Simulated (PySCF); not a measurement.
# BO: the SCF solver's settings

Do solver options change the result for BO, or only the number of cycles?

Computed with PySCF 2.14.0. Level: each script names its method and basis.

1 further run of the same task is left out (it didn't finish).

### Step 1. The starting structure

BO: 2 atoms, charge 0, spin multiplicity 2.

Bond lengths: B1–O2 1.147 Å.

### Step 2. The run that the others are compared with

input.py

```python
from pyscf import gto, dft

mol = gto.M(
    atom='B 0 0 0; O 0 0 1.147',
    basis='6-311++g**',
    charge=0,
    spin=1,
    verbose=4,
)
mf = dft.UKS(mol, xc='pbe0')
mf.kernel()
g = mf.nuc_grad_method()
g.grid_response = True
g.kernel()
mf.dip_moment()
print('orbital energies (hartree):', [e[max(0, n-3):n+3].round(4) for e, n in zip(mf.mo_energy, mol.nelec)])
```

On the command line:

```sh
OMP_NUM_THREADS=1 python input.py
```

Its log is not repeated here.

In short: E(SCF) = -99.930822 Eh, 10 cycles, ⟨S²⟩ = 0.760, μ = 2.25 D, gradient on the second atom -0.1137 Eh/bohr.

The bond length is a typed value, not an optimised one.

### Step 3. Convergence threshold 1e-16 hartree

Variant 1 changes convergence threshold: default → 1e-16 hartree.

Changes to input.py since step 2:

```diff
@@ -10,2 +10,3 @@
 mf = dft.UKS(mol, xc='pbe0')
+mf.conv_tol = 1e-16
 mf.kernel()
```

On the command line:

```sh
OMP_NUM_THREADS=1 python input.py
```

Log:

```text
PySCF version 2.14.0

[INPUT] verbose = 4
[INPUT] num. atoms = 2
[INPUT] num. electrons = 13
[INPUT] charge = 0
[INPUT] spin (= nelec alpha-beta = 2S) = 1
[INPUT] symmetry False subgroup None
[INPUT] Mole.unit = angstrom
[INPUT] Symbol           X                Y                Z      unit          X                Y                Z       unit  Magmom
[INPUT]  1 B      0.000000000000   0.000000000000   0.000000000000 AA    0.000000000000   0.000000000000   0.000000000000 Bohr   0.0
[INPUT]  2 O      0.000000000000   0.000000000000   1.147000000000 AA    0.000000000000   0.000000000000   2.167515864876 Bohr   0.0

nuclear repulsion = 18.4543055246731
number of shells = 20
number of NR pGTOs = 70
number of NR cGTOs = 44
basis = 6-311++g**
ecp = {}

******** <class 'pyscf.dft.uks.UKS'> ********
method = UKS
initial guess = minao
damping factor = 0
level_shift factor = 0
DIIS = <class 'pyscf.scf.diis.CDIIS'>
diis_start_cycle = 1
diis_space = 8
diis_damp = 0
SCF conv_tol = 1e-16
SCF conv_tol_grad = None
SCF max_cycles = 50
direct_scf = True
direct_scf_tol = 1e-13
number electrons alpha = 7  beta = 6
XC library pyscf.dft.libxc version 7.0.0
    S. Lehtola, C. Steigemann, M. J.T. Oliveira, and M. A.L. Marques.,  SoftwareX 7, 1–5 (2018)
XC functionals = pbe0
    C. Adamo and V. Barone.,  J. Chem. Phys. 110, 6158 (1999)
    M. Ernzerhof and G. E. Scuseria.,  J. Chem. Phys. 110, 5029 (1999)
radial grids:
    Treutler-Ahlrichs [JCP 102, 346 (1995); DOI:10.1063/1.469408] (M4) radial grids

becke partition: Becke, JCP 88, 2547 (1988); DOI:10.1063/1.454033
pruning grids: <function nwchem_prune>
grids dens level: 3
symmetrized grids: False
atomic radii adjust function: <function treutler_atomic_radii_adjust>
small_rho_cutoff = 0
Set gradient conv threshold to 1e-08
tot grids = 28128
init E= -100.106765131363
[... the frontier-level lines of each cycle are left out ...]

cycle= 1 E= -99.7720917723715  delta_E= 0.335  |g|= 0.62  |ddm|= 1.07
cycle= 2 E= -98.5896782130408  delta_E= 1.18  |g|= 1.73  |ddm|= 1.33
cycle= 3 E= -99.9279040975822  delta_E= -1.34  |g|= 0.0612  |ddm|=  1.1
cycle= 4 E= -99.930499008268  delta_E= -0.00259  |g|= 0.0198  |ddm|= 0.11
cycle= 5 E= -99.9307662033351  delta_E= -0.000267  |g|= 0.00505  |ddm|= 0.0276
cycle= 6 E= -99.9308083438411  delta_E= -4.21e-05  |g|= 0.00202  |ddm|= 0.00892
cycle= 7 E= -99.9308209845058  delta_E= -1.26e-05  |g|= 0.000636  |ddm|= 0.00567
cycle= 8 E= -99.9308222327329  delta_E= -1.25e-06  |g|= 0.000149  |ddm|= 0.00208
cycle= 9 E= -99.9308222654919  delta_E= -3.28e-08  |g|= 3.42e-05  |ddm|= 0.000351
cycle= 10 E= -99.9308222664891  delta_E= -9.97e-10  |g|= 2.67e-06  |ddm|= 4.5e-05
cycle= 11 E= -99.9308222664946  delta_E= -5.46e-12  |g|= 3.28e-07  |ddm|= 8.51e-06
cycle= 12 E= -99.9308222664947  delta_E= -1.56e-13  |g|= 3.14e-08  |ddm|= 7.11e-07
cycle= 13 E= -99.9308222664946  delta_E= 1.14e-13  |g|= 3.84e-09  |ddm|= 4.19e-08
cycle= 14 E= -99.9308222664946  delta_E=    0  |g|= 1.96e-09  |ddm|= 6.26e-09
Extra cycle  E= -99.9308222664944  delta_E= 1.99e-13  |g|= 2.47e-09  |ddm|= 8.17e-09
converged SCF energy = -99.9308222664944  <S^2> = 0.76045856  2S+1 = 2.0104314

******** <class 'pyscf.grad.uks.Gradients'> for <class 'pyscf.dft.uks.UKS'> ********
unit = Eh/Bohr
grid_response = True
--------------- UKS gradients ---------------
         x                y                z
0 B    -0.0000000000    -0.0000000000     0.1137328209
1 O     0.0000000000     0.0000000000    -0.1137328209
----------------------------------------------
Dipole moment(X, Y, Z, Debye): -0.00000, -0.00000, -2.25339
orbital energies (hartree): [array([-0.4061, -0.4061, -0.3612, -0.0109, -0.0109,  0.0245]), array([-0.4585, -0.4061, -0.4061, -0.1555,  0.0233,  0.0233])]
```

Wall time 2.3 s (1 thread of Arm Neoverse V2, shared host).

Result: E(SCF) = -99.930822 Eh (no change), 14 cycles, ⟨S²⟩ = 0.760, μ = 2.25 D, gradient on the second atom -0.1137 Eh/bohr.

### Step 4. Point-group symmetry on

Variant 2 changes point-group symmetry: off → on.

Changes to input.py since step 2:

```diff
@@ -7,2 +7,3 @@
     spin=1,
+    symmetry=True,
     verbose=4,
```

On the command line:

```sh
OMP_NUM_THREADS=1 python input.py
```

Log:

```text
[lines on the frontier levels of each cycle are left out]
[... 7 set-up lines left out, the same as in an earlier log ...]
[INPUT] symmetry True subgroup None
[... 6 set-up lines left out, the same as in an earlier log ...]
point group symmetry = Coov
symmetry origin: [0.         0.         1.33385592]
symmetry axis x: [1. 0. 0.]
symmetry axis y: [0. 1. 0.]
symmetry axis z: [0. 0. 1.]
num. orbitals of irrep A1 = 20
num. orbitals of irrep E1x = 10
num. orbitals of irrep E1y = 10
num. orbitals of irrep E2x = 2
num. orbitals of irrep E2y = 2
[... 6 set-up lines left out, the same as in an earlier log ...]
******** <class 'pyscf.dft.uks_symm.SymAdaptedUKS'> ********
method = SymAdaptedUKS
[... 7 set-up lines left out, the same as in an earlier log ...]
SCF conv_tol = 1e-09
[... 16 set-up lines left out, the same as in an earlier log ...]
symmetrized grids: True
[... 2 set-up lines left out, the same as in an earlier log ...]
Freeze 0 electrons in irreps []
    13 free electrons in irreps A1 E1x E1y E2x E2y
Set gradient conv threshold to 3.16228e-05
[... 1 set-up line left out, the same as in an earlier log ...]
init E= -100.106765131363

cycle= 1 E= -99.7720917723714  delta_E= 0.335  |g|= 0.62  |ddm|= 1.07
cycle= 2 E= -98.5896782130407  delta_E= 1.18  |g|= 1.73  |ddm|= 1.33
cycle= 3 E= -99.9279040975821  delta_E= -1.34  |g|= 0.0612  |ddm|=  1.1
cycle= 4 E= -99.9304990082681  delta_E= -0.00259  |g|= 0.0198  |ddm|= 0.11
cycle= 5 E= -99.930766203335  delta_E= -0.000267  |g|= 0.00505  |ddm|= 0.0276
cycle= 6 E= -99.930808343841  delta_E= -4.21e-05  |g|= 0.00202  |ddm|= 0.00892
cycle= 7 E= -99.9308209845058  delta_E= -1.26e-05  |g|= 0.000636  |ddm|= 0.00567
cycle= 8 E= -99.9308222327329  delta_E= -1.25e-06  |g|= 0.000149  |ddm|= 0.00208
cycle= 9 E= -99.9308222654918  delta_E= -3.28e-08  |g|= 3.42e-05  |ddm|= 0.000351
cycle= 10 E= -99.9308222664891  delta_E= -9.97e-10  |g|= 2.67e-06  |ddm|= 4.5e-05
Extra cycle  E= -99.9308222664901  delta_E= -9.95e-13  |g|= 3.39e-06  |ddm|= 8.05e-06
converged SCF energy = -99.9308222664901  <S^2> = 0.76045807  2S+1 = 2.0104309

******** <class 'pyscf.grad.uks.Gradients'> for <class 'pyscf.dft.uks_symm.SymAdaptedUKS'> ********
unit = Eh/Bohr
grid_response = True
--------------- SymAdaptedUKS gradients ---------------
         x                y                z
0 B     0.0000000000     0.0000000000     0.1137331012
1 O     0.0000000000     0.0000000000    -0.1137331012
----------------------------------------------
Dipole moment(X, Y, Z, Debye):  0.00000,  0.00000, -2.25340
orbital energies (hartree): [array([-0.4061, -0.4061, -0.3612, -0.0109, -0.0109,  0.0245]), array([-0.4585, -0.4061, -0.4061, -0.1555,  0.0233,  0.0233])]
```

It took 2 s on 1 thread of Arm Neoverse V2, shared host.

This run: E(SCF) = -99.930822 Eh (no change), 10 cycles, ⟨S²⟩ = 0.760, μ = 2.25 D, gradient on the second atom -0.1137 Eh/bohr.

### Step 5. Damping 0.8

Variant 3 changes damping: none → 0.8.

Changes to input.py since step 2:

```diff
@@ -10,2 +10,4 @@
 mf = dft.UKS(mol, xc='pbe0')
+mf.damp = 0.8
+mf.diis_start_cycle = 8
 mf.kernel()
```

On the command line:

```sh
OMP_NUM_THREADS=1 python input.py
```

Log:

```text
[... 23 set-up lines left out, the same as in an earlier log ...]
damping factor = 0.8
[... 2 set-up lines left out, the same as in an earlier log ...]
diis_start_cycle = 8
[... 24 set-up lines left out, the same as in an earlier log ...]
init E= -100.106765131363
[... the frontier-level lines of each cycle are left out ...]

cycle= 1 E= -99.7720917723715  delta_E= 0.335  |g|= 0.62  |ddm|= 1.07
cycle= 2 E= -99.8957333911603  delta_E= -0.124  |g|= 0.271  |ddm|= 0.201
cycle= 3 E= -99.9222192244384  delta_E= -0.0265  |g|= 0.114  |ddm|= 0.103
cycle= 4 E= -99.9272631761806  delta_E= -0.00504  |g|= 0.0606  |ddm|= 0.05
cycle= 5 E= -99.928662414889  delta_E= -0.0014  |g|= 0.0432  |ddm|= 0.0293
cycle= 6 E= -99.9293378580441  delta_E= -0.000675  |g|= 0.0342  |ddm|= 0.021
cycle= 7 E= -99.929762840469  delta_E= -0.000425  |g|= 0.0276  |ddm|= 0.0164
cycle= 8 E= -99.9306656929203  delta_E= -0.000903  |g|= 0.00817  |ddm|= 0.0627
cycle= 9 E= -99.9307404313955  delta_E= -7.47e-05  |g|= 0.0112  |ddm|= 0.0146
cycle= 10 E= -99.9307942065413  delta_E= -5.38e-05  |g|= 0.00338  |ddm|= 0.00655
cycle= 11 E= -99.9308164391491  delta_E= -2.22e-05  |g|= 0.00138  |ddm|= 0.00618
cycle= 12 E= -99.930822081431  delta_E= -5.64e-06  |g|= 0.000375  |ddm|= 0.00427
cycle= 13 E= -99.9308222558519  delta_E= -1.74e-07  |g|= 0.000116  |ddm|= 0.000883
cycle= 14 E= -99.9308222662725  delta_E= -1.04e-08  |g|= 1.28e-05  |ddm|= 0.000173
cycle= 15 E= -99.9308222664883  delta_E= -2.16e-10  |g|= 3.52e-06  |ddm|= 3.05e-05
Extra cycle  E= -99.9308222664777  delta_E= 1.06e-11  |g|= 6.75e-06  |ddm|= 5.35e-06
converged SCF energy = -99.9308222664777  <S^2> = 0.76045812  2S+1 = 2.0104309

******** <class 'pyscf.grad.uks.Gradients'> for <class 'pyscf.dft.uks.UKS'> ********
unit = Eh/Bohr
grid_response = True
--------------- UKS gradients ---------------
         x                y                z
0 B     0.0000000000    -0.0000000000     0.1137333932
1 O    -0.0000000000     0.0000000000    -0.1137333932
----------------------------------------------
Dipole moment(X, Y, Z, Debye): -0.00000, -0.00000, -2.25341
orbital energies (hartree): [array([-0.4061, -0.4061, -0.3612, -0.0109, -0.0109,  0.0245]), array([-0.4585, -0.4061, -0.4061, -0.1555,  0.0233,  0.0233])]
```

Run time: 2.4 s. Hardware: 1 thread of Arm Neoverse V2, shared host.

Result: E(SCF) = -99.930822 Eh (no change), 15 cycles, ⟨S²⟩ = 0.760, μ = 2.25 D, gradient on the second atom -0.1137 Eh/bohr.

The script also starts DIIS later, which adds to the count of cycles.

### Step 6. All runs together

```
                                run  E(SCF) (hartree)  from base (eV)  cycles  gap, α spin (eV)  SCF dipole (D)
                               base        -99.930822               0      10              9.53            2.25
convergence threshold 1e-16 hartree        -99.930822          0.0000      14              9.53            2.25
            point-group symmetry on        -99.930822          0.0000      10              9.53            2.25
                        damping 0.8        -99.930822          0.0000      15              9.53            2.25
```

Wall time on 1 thread of Arm Neoverse V2, shared host, start-up included: base 2 s; convergence threshold 1e-16 hartree 2.3 s; point-group symmetry on 2 s; damping 0.8 2.4 s.

Distance from each run's final energy (log10 hartree) by cycle:

```
                                run  cycle 1  cycle 2  cycle 3  cycle 5  cycle 8  cycle 12
                               base     -0.8      0.1     -2.5     -4.3     -7.5      done
convergence threshold 1e-16 hartree     -0.8      0.1     -2.5     -4.3     -7.5     < -11
            point-group symmetry on     -0.8      0.1     -2.5     -4.3     -7.5      done
                        damping 0.8     -0.8     -1.5     -2.1     -2.7     -3.8      -6.7
```

With convergence threshold 1e-16 hartree or point-group symmetry on or damping 0.8 the SCF ends at the base energy. The base needs 10 cycles and the run with damping 0.8 needs 15.
